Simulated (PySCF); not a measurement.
**r2SCAN/STO-3G run of [AlH4]− (SMILES [AlH4-])**

Aim: the vertical singlet–triplet gap of [AlH4]− at r2SCAN/STO-3G, from 2 runs. The job is set up through a Python script.

The results are computed with PySCF 2.14.0.

**1. Starting point**

[AlH4]− has 5 atoms, charge -1, and is taken as a singlet. SMILES: `[AlH4-]`. Geometry: a GFN2-xTB relaxation, a rough one for these elements and not checked as a minimum.

Bond lengths: Al1–H2 1.628 Å, Al1–H3 1.628 Å, Al1–H4 1.628 Å, Al1–H5 1.627 Å. Angles: H2–Al1–H3 109.4°, H2–Al1–H4 109.5°, H2–Al1–H5 109.4°, H3–Al1–H4 109.5°, H3–Al1–H5 109.4°, H4–Al1–H5 109.6°.

**2. A single-point energy at r2SCAN/STO-3G**

input.py reads:

```python
from pyscf import gto, dft

mol = gto.Mole()
mol.atom = '''
Al    -0.000038     0.000113    -0.002041
H      2.727839    -0.952932     1.051463
H     -2.235489    -1.142339     1.774698
H     -0.385202    -0.977234    -2.892623
H     -0.107091     3.072411     0.068503
'''
mol.max_memory = 1860
mol.verbose = 4
mol.unit = 'bohr'
mol.basis = 'sto-3g'
mol.charge = -1
mol.spin = 0
mol.build()

calc0 = dft.RKS(mol)
calc0.xc = 'r2scan'
calc0.conv_tol = 1e-10
calc0.grids.level = 5
calc0.kernel()
if not calc0.converged:
    calc0 = calc0.newton().run(calc0.mo_coeff, calc0.mo_occ)

etot = calc0.e_tot
print('E = %.10f Eh' % etot)
```

Started as:

```console
$ OMP_NUM_THREADS=1 python input.py
```

Standard output:

```text
PySCF version 2.14.0

[INPUT] num. atoms = 5
[INPUT] num. electrons = 18
[INPUT] charge = -1
[INPUT] spin (= nelec alpha-beta = 2S) = 0
[INPUT] symmetry False subgroup None
[INPUT] Mole.unit = bohr
[INPUT] Symbol           X                Y                Z      unit          X                Y                Z       unit  Magmom
[INPUT]  1 Al    -0.000020108734   0.000059797025  -0.001080050687 AA   -0.000038000000   0.000113000000  -0.002041000000 Bohr   0.0
[INPUT]  2 H      1.443510233859  -0.504269897956   0.556410257726 AA    2.727839000000  -0.952932000000   1.051463000000 Bohr   0.0
[INPUT]  3 H     -1.182969834062  -0.604499765945   0.939129737865 AA   -2.235489000000  -1.142339000000   1.774698000000 Bohr   0.0
[INPUT]  4 H     -0.203840120001  -0.517129962536  -1.530710171383 AA   -0.385202000000  -0.977234000000  -2.892623000000 Bohr   0.0
[INPUT]  5 H     -0.056670116695   1.625849883780   0.036250226480 AA   -0.107091000000   3.072411000000   0.068503000000 Bohr   0.0

nuclear repulsion = 18.1028844709787
number of shells = 9
number of NR pGTOs = 39
number of NR cGTOs = 13
basis = sto-3g
ecp = {}

******** <class 'pyscf.dft.rks.RKS'> ********
method = RKS
initial guess = minao
damping factor = 0
level_shift factor = 0
DIIS = <class 'pyscf.scf.diis.CDIIS'>
diis_start_cycle = 1
diis_space = 8
diis_damp = 0
SCF conv_tol = 1e-10
SCF conv_tol_grad = None
SCF max_cycles = 50
direct_scf = True
direct_scf_tol = 1e-13
XC library pyscf.dft.libxc version 7.0.0
    S. Lehtola, C. Steigemann, M. J.T. Oliveira, and M. A.L. Marques.,  SoftwareX 7, 1–5 (2018)
XC functionals = r2scan
    J. W. Furness, A. D. Kaplan, J. Ning, J. P. Perdew, and J. Sun.,  J. Phys. Chem. Lett. 11, 8208-8215 (2020)
    J. W. Furness, A. D. Kaplan, J. Ning, J. P. Perdew, and J. Sun.,  J. Phys. Chem. Lett. 11, 9248-9248 (2020)
    J. W. Furness, A. D. Kaplan, J. Ning, J. P. Perdew, and J. Sun.,  J. Phys. Chem. Lett. 11, 8208-8215 (2020)
    J. W. Furness, A. D. Kaplan, J. Ning, J. P. Perdew, and J. Sun.,  J. Phys. Chem. Lett. 11, 9248-9248 (2020)
radial grids:
    Treutler-Ahlrichs [JCP 102, 346 (1995); DOI:10.1063/1.469408] (M4) radial grids

becke partition: Becke, JCP 88, 2547 (1988); DOI:10.1063/1.454033
pruning grids: <function nwchem_prune>
grids dens level: 5
symmetrized grids: False
atomic radii adjust function: <function treutler_atomic_radii_adjust>
small_rho_cutoff = 0
Set gradient conv threshold to 1e-05
Initial guess from minao.
tot grids = 137208
init E= -241.319500129054
  HOMO = -0.295820481198869  LUMO = 0.188361173999162  gap/eV = 13.17525
cycle= 1 E= -241.714115851272  delta_E= -0.395  |g|= 0.11  |ddm|= 2.01
  HOMO = 0.116343533440779  LUMO = 0.595352451073032  gap/eV = 13.03450
cycle= 2 E= -241.715406632953  delta_E= -0.00129  |g|= 0.0847  |ddm|= 0.295
  HOMO = 0.118995434915047  LUMO = 0.601488182431312  gap/eV = 13.12930
cycle= 3 E= -241.717984867771  delta_E= -0.00258  |g|= 0.00268  |ddm|= 0.139
  HOMO = 0.118895762010946  LUMO = 0.601282556948077  gap/eV = 13.12641
cycle= 4 E= -241.717988262554  delta_E= -3.39e-06  |g|= 1.73e-05  |ddm|= 0.00498
  HOMO = 0.118889728119147  LUMO = 0.601271126447626  gap/eV = 13.12627
cycle= 5 E= -241.717988262701  delta_E= -1.47e-10  |g|= 2.64e-06  |ddm|= 3.66e-05
  HOMO = 0.118889101731279  LUMO = 0.601271063804206  gap/eV = 13.12628
cycle= 6 E= -241.717988262705  delta_E= -4.32e-12  |g|= 3.46e-07  |ddm|= 7.25e-06
  HOMO = 0.118889202673485  LUMO = 0.601271042388939  gap/eV = 13.12628
Extra cycle  E= -241.717988262705  delta_E= 5.68e-14  |g|= 2.02e-07  |ddm|= 1.32e-06
converged SCF energy = -241.717988262705
E = -241.7179882627 Eh
```

Wall time 2.1 s (1 thread of Arm Neoverse V1, shared host); peak memory 0.17 GiB.

**3. The triplet**

job.py reads:

```python
from pyscf import gto, dft

mol = gto.Mole()
mol.atom = '''
Al    -0.000038     0.000113    -0.002041
H      2.727839    -0.952932     1.051463
H     -2.235489    -1.142339     1.774698
H     -0.385202    -0.977234    -2.892623
H     -0.107091     3.072411     0.068503
'''
mol.max_memory = 1860
mol.basis = 'sto-3g'
mol.verbose = 3
mol.charge = -1
mol.unit = 'bohr'
mol.spin = 2
mol.build()

mf = dft.UKS(mol)
mf.xc = 'r2scan'
mf.grids.level = 5
mf.conv_tol = 1e-10
mf.kernel()
if not mf.converged:
    mf = mf.newton().run(mf.mo_coeff, mf.mo_occ)

energy = mf.e_tot
print('Final energy', energy)
```

Started as:

```console
$ OMP_NUM_THREADS=1 python job.py
```

Standard output:

```text
WARN: HOMO 0.188361173999161 >= LUMO -0.295820481198869

WARN: HOMO 0.53540089934895 >= LUMO 0.216152461096377

WARN: HOMO 0.56274045644977 >= LUMO 0.168041883573831

WARN: HOMO 0.561376446783731 >= LUMO 0.168435695162542

WARN: HOMO 0.562443881431245 >= LUMO 0.171335923255883

WARN: HOMO 0.563222596090899 >= LUMO 0.169603685519555

WARN: HOMO 0.562811433897568 >= LUMO 0.166827700957762

WARN: HOMO 0.562839790162897 >= LUMO 0.166164024542829

WARN: HOMO 0.562856488720089 >= LUMO 0.165666708193754

WARN: HOMO 0.562896325255823 >= LUMO 0.165796409899369

WARN: HOMO 0.562871349422854 >= LUMO 0.16581682545485

WARN: HOMO 0.562895296893905 >= LUMO 0.165858670933691

WARN: HOMO 0.562874245516366 >= LUMO 0.165647526836988

WARN: HOMO 0.562882609486556 >= LUMO 0.165608559748831

WARN: HOMO 0.562879026433884 >= LUMO 0.165600274021754

WARN: HOMO 0.562879156631773 >= LUMO 0.16560045001631

WARN: HOMO 0.562929766715706 >= LUMO 0.165593033253671

WARN: HOMO 0.562889233839548 >= LUMO 0.165595119710679

WARN: HOMO 0.562877466257127 >= LUMO 0.16560021270312

WARN: HOMO 0.562884539106511 >= LUMO 0.165597976890502

WARN: HOMO 0.562886963828002 >= LUMO 0.16559627204134

WARN: HOMO 0.562885453362744 >= LUMO 0.165596759772476

WARN: HOMO 0.562888896680257 >= LUMO 0.165597198303228

WARN: HOMO 0.562876232912952 >= LUMO 0.165601093364245

WARN: HOMO 0.562876243697424 >= LUMO 0.16560164500635

WARN: HOMO 0.562875946378886 >= LUMO 0.165601695186484

WARN: HOMO 0.562875995130733 >= LUMO 0.16560173252569

converged SCF energy = -241.277663937488  <S^2> = 2.0059201  2S+1 = 3.0039441
Final energy -241.2776639374878
```

Run time: 9 s. Hardware: 1 thread of Arm Neoverse V1, shared host; peak memory 0.19 GiB.

**4. What came out**

At r2SCAN/STO-3G:

```
                                                      quantity          value
                                         singlet: total energy  -241.71799 Eh
                                          singlet: HOMO energy        3.24 eV
                                          singlet: LUMO energy       16.36 eV
singlet: HOMO–LUMO gap (to an unbound level, set by the basis)       13.13 eV
                                         triplet: total energy  -241.27766 Eh
                   triplet: HOMO energy (highest over α and β)       15.32 eV
                                                 triplet: ⟨S²⟩          2.006
              vertical energy of the triplet above the singlet      11.982 eV
```

What this shows: At this shape the triplet lies 11.98 eV (276 kcal/mol) above the singlet. For an anion a state so high probably lies above electron detachment. In a minimal basis such a difference can be off by several eV, whatever the method. 
